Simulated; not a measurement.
Question: BeTe (zinc blende, F-43m) is relaxed with plane-wave PAW PBE. What lattice parameters of the conventional cell result?

Answer: a = 5.664 Å.

Question: Is it a metal or does it have a gap at this level?

Answer: A gap of 2.03 eV, indirect.

Measured, for comparison: gap (eV) 2.80 [temperature not stated; as given in arXiv:1807.05623] against 2.03; a (Å) 5.626 [temperature not stated; as given in Fabio Bernardini, Maria Peressi, Vincenzo Fiorentini, Physical review. B, Condensed matter (2000), arXiv:cond-mat/0007180] against 5.664. The calculation is for a static lattice.

The cell was relaxed with PBE under the symmetry of its start; of distortions, only those at the zone centre were tested. Scalar-relativistic: spin–orbit coupling is off unless named, which matters more the heavier the elements.

Potentials: the later of the program's two PAW sets.
